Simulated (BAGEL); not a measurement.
**C5H6 (Cyclopropylacetylene) at HF/3-21G (density fitting with cc-pvqz-jkfit)**

Aim: the energy change on altering one bond length of C5H6 (Cyclopropylacetylene) at HF/3-21G (density fitting with cc-pvqz-jkfit), from 2 runs. 

Program for the calculation: BAGEL 1.2.2.

1 further run of the same task is left out (set aside as unsound or not needed). Runs told in other sessions of the task aren't counted.

**What was measured.**

NIST CCCBDB quotes, for the gas: dipole moment 0.89 D.

How close the calculation comes is told below.

### Step 1. The system as given

C5H6: 11 atoms, total charge 0, spin state singlet. As SMILES, `C#CC1CC1`. Geometry: relaxed at PBE0-D4/def2-TZVP.

Bond lengths: C1–C2 1.202 Å, C2–C3 1.431 Å, C3–C4 1.509 Å, C3–C5 1.509 Å, C4–C5 1.490 Å, C1–H6 1.064 Å, C3–H7 1.085 Å, C4–H8 1.082 Å, C4–H9 1.082 Å, C5–H10 1.082 Å, C5–H11 1.082 Å. Some angles: C1–C2–C3 179.7°, C2–C3–C4 119.7°, C2–C3–C5 119.7°, C4–C3–C5 59.2°, C3–C4–C5 60.4°, C3–C5–C4 60.4°, C2–C1–H6 179.9°, C2–C3–H7 114.7°, C4–C3–H7 116.2°, C5–C3–H7 116.2°.

### Step 2. The energy at HF/3-21G (density fitting with cc-pvqz-jkfit)

job.json reads:

```json
{ "bagel" : [

{
  "title" : "molecule",
  "basis" : "3-21g",
  "df_basis" : "cc-pvqz-jkfit",
  "angstrom" : true,
  "geometry" : [
    { "atom" : "C", "xyz" : [      -0.880050,       2.330670,       0.192200 ] },
    { "atom" : "C", "xyz" : [      -0.254180,       1.307990,       0.273320 ] },
    { "atom" : "C", "xyz" : [       0.486500,       0.087680,       0.365950 ] },
    { "atom" : "C", "xyz" : [      -0.242610,      -1.233110,       0.349850 ] },
    { "atom" : "C", "xyz" : [       0.570800,      -0.827780,      -0.830320 ] },
    { "atom" : "H", "xyz" : [      -1.432660,       3.237020,       0.121880 ] },
    { "atom" : "H", "xyz" : [       1.369910,       0.139390,       0.993060 ] },
    { "atom" : "H", "xyz" : [       0.137270,      -2.012830,       0.997560 ] },
    { "atom" : "H", "xyz" : [      -1.320260,      -1.192890,       0.263260 ] },
    { "atom" : "H", "xyz" : [       1.516390,      -1.325460,      -1.003400 ] },
    { "atom" : "H", "xyz" : [       0.048890,      -0.510660,      -1.723360 ] }
  ]
},

{
  "title" : "hf"
},

{
  "title" : "print",
  "file" : "orbitals.molden",
  "orbitals" : true
}

]}
```

Command:

```sh
$ BAGEL_NUM_THREADS=1 BAGEL job.json > job.out
```

Output:

```text
* using 1 threads per process

  ===============================================================
  ===============================================================

  *** Geometry ***

  { "atom" : "C", "xyz" : [     -1.663053,      4.404328,      0.363205 ] },
  { "atom" : "C", "xyz" : [     -0.480331,      2.471743,      0.516500 ] },
  { "atom" : "C", "xyz" : [      0.919352,      0.165691,      0.691545 ] },
  { "atom" : "C", "xyz" : [     -0.458466,     -2.330240,      0.661121 ] },
  { "atom" : "C", "xyz" : [      1.078656,     -1.564277,     -1.569077 ] },
  { "atom" : "H", "xyz" : [     -2.707335,      6.117081,      0.230320 ] },
  { "atom" : "H", "xyz" : [      2.588755,      0.263409,      1.876611 ] },
  { "atom" : "H", "xyz" : [      0.259403,     -3.803697,      1.885115 ] },
  { "atom" : "H", "xyz" : [     -2.494930,     -2.254235,      0.497489 ] },
  { "atom" : "H", "xyz" : [      2.865562,     -2.504756,     -1.896151 ] },
  { "atom" : "H", "xyz" : [      0.092389,     -0.965008,     -3.256678 ] },

  Number of auxiliary basis functions:      836

  Since a DF basis is specified, we compute 2- and 3-index integrals:
    o Being stored without compression. Storage requirement is 0.022 GB

  Number of basis functions:       57
  Number of electrons      :       36

    * METHOD: MOLECULE                             0.73

  *** RHF ***

  === Nuclear Repulsion ===
   148.0693349678

      * DIIS with orbital gradients will be used.

  === RHF iteration (3-21g) ===
      0       -191.57358398          0.01619039           0.08
      1       -191.64875481          0.00388292           0.08
      2       -191.65374008          0.00134499           0.08
      3       -191.65424729          0.00039145           0.08
      4       -191.65428432          0.00007327           0.08
      5       -191.65428697          0.00002877           0.08
      6       -191.65428740          0.00001471           0.08
      7       -191.65428761          0.00000717           0.08
      8       -191.65428769          0.00000150           0.08
      9       -191.65428769          0.00000052           0.08
     10       -191.65428769          0.00000024           0.08
     11       -191.65428769          0.00000010           0.08
     12       -191.65428769          0.00000002           0.08
     13       -191.65428769          0.00000001           0.08
    * SCF iteration converged.

    * Permanent dipole moment:
           (   -0.089142,     0.320639,     0.048513) a.u.

    * METHOD: HF                                   1.28

    * METHOD: PRINT                                0.01

  ===============================================================
```

It took 2.2 s on 1 thread of Arm Neoverse V1, shared host; peak memory 0.12 GiB.

### Step 3. The distorted shape at the same level

input.json reads:

```json
{ "bagel" : [

{
  "title" : "molecule",
  "basis" : "3-21g",
  "df_basis" : "cc-pvqz-jkfit",
  "angstrom" : true,
  "geometry" : [
    { "atom" : "C", "xyz" : [      -1.472590,       3.306911,       0.118097 ] },
    { "atom" : "C", "xyz" : [      -0.846720,       2.284231,       0.199217 ] },
    { "atom" : "C", "xyz" : [       0.486500,       0.087680,       0.365950 ] },
    { "atom" : "C", "xyz" : [      -0.242610,      -1.233110,       0.349850 ] },
    { "atom" : "C", "xyz" : [       0.570800,      -0.827780,      -0.830320 ] },
    { "atom" : "H", "xyz" : [      -2.025200,       4.213261,       0.047777 ] },
    { "atom" : "H", "xyz" : [       1.369910,       0.139390,       0.993060 ] },
    { "atom" : "H", "xyz" : [       0.137270,      -2.012830,       0.997560 ] },
    { "atom" : "H", "xyz" : [      -1.320260,      -1.192890,       0.263260 ] },
    { "atom" : "H", "xyz" : [       1.516390,      -1.325460,      -1.003400 ] },
    { "atom" : "H", "xyz" : [       0.048890,      -0.510660,      -1.723360 ] }
  ]
},

{ "title" : "hf" },

{ "title" : "print", "file" : "orbitals.molden", "orbitals" : true }

]}
```

Command:

```sh
$ BAGEL_NUM_THREADS=1 BAGEL input.json > input.out
```

Output:

```text
* using 1 threads per process

  ===============================================================
  ===============================================================

  *** Geometry ***

  { "atom" : "C", "xyz" : [     -2.782792,      6.249156,      0.223171 ] },
  { "atom" : "C", "xyz" : [     -1.600069,      4.316571,      0.376466 ] },
  { "atom" : "C", "xyz" : [      0.919352,      0.165691,      0.691545 ] },
  { "atom" : "C", "xyz" : [     -0.458466,     -2.330240,      0.661121 ] },
  { "atom" : "C", "xyz" : [      1.078656,     -1.564277,     -1.569077 ] },
  { "atom" : "H", "xyz" : [     -3.827073,      7.961909,      0.090285 ] },
  { "atom" : "H", "xyz" : [      2.588755,      0.263409,      1.876611 ] },
  { "atom" : "H", "xyz" : [      0.259403,     -3.803697,      1.885115 ] },
  { "atom" : "H", "xyz" : [     -2.494930,     -2.254235,      0.497489 ] },
  { "atom" : "H", "xyz" : [      2.865562,     -2.504756,     -1.896151 ] },
  { "atom" : "H", "xyz" : [      0.092389,     -0.965008,     -3.256678 ] },

  Number of auxiliary basis functions:      836

  Since a DF basis is specified, we compute 2- and 3-index integrals:
    o Being stored without compression. Storage requirement is 0.022 GB

  Number of basis functions:       57
  Number of electrons      :       36

    * METHOD: MOLECULE                             0.76

  *** RHF ***

  === Nuclear Repulsion ===
   130.2812654056

      * DIIS with orbital gradients will be used.

  === RHF iteration (3-21g) ===
      0       -191.32848274          0.01791896           0.08
      1       -191.42761686          0.00871417           0.08
      2       -191.44684014          0.00297297           0.08
      3       -191.44995937          0.00111737           0.08
      4       -191.45029833          0.00033826           0.08
      5       -191.45033455          0.00008664           0.08
      6       -191.45033770          0.00002648           0.08
      7       -191.45033809          0.00000744           0.09
      8       -191.45033812          0.00000315           0.09
      9       -191.45033812          0.00000145           0.09
     10       -191.45033812          0.00000066           0.09
     11       -191.45033812          0.00000032           0.09
     12       -191.45033812          0.00000014           0.09
     13       -191.45033812          0.00000006           0.09
     14       -191.45033812          0.00000003           0.08
     15       -191.45033812          0.00000001           0.08
     16       -191.45033812          0.00000001           0.08
    * SCF iteration converged.

    * Permanent dipole moment:
           (   -0.744863,     1.749735,     0.086127) a.u.

    * METHOD: HF                                   1.63

    * METHOD: PRINT                                0.01

  ===============================================================
```

Wall time 2.5 s (1 thread of Arm Neoverse V1, shared host); peak memory 0.12 GiB.

### Step 4. Outcome

Level: HF/3-21G (density fitting with cc-pvqz-jkfit).

```
                                                         quantity          value
                                        first shape: total energy  -191.65429 Eh
                                       first shape: dipole moment         0.85 D
                                         first shape: HOMO energy       -9.72 eV
                                         first shape: LUMO energy        5.85 eV
                                       first shape: HOMO–LUMO gap       15.57 eV
                                    distorted shape: total energy  -191.45034 Eh
                                   distorted shape: dipole moment         4.84 D
                                     distorted shape: HOMO energy       -9.65 eV
                                     distorted shape: LUMO energy        0.83 eV
                                   distorted shape: HOMO–LUMO gap       10.47 eV
energy change with the C2–C3 bond stretched from 1.431 to 2.575 Å       5.550 eV
```

What this shows: One bond (distorted shape) is far stretched, which a spin-restricted single reference describes badly; a broken-symmetry solution may lie lower. With the C2–C3 bond stretched from 1.431 to 2.575 Å the energy rises by 5.55 eV (535 kJ/mol). The first shape isn't relaxed at this level, so the change isn't measured from a minimum. A restricted reference can't describe the breaking bond well at this length. Experiment gives 0.89 D for the dipole moment (NIST CCCBDB), so the computed value is 0.04 D (4 %) too low.
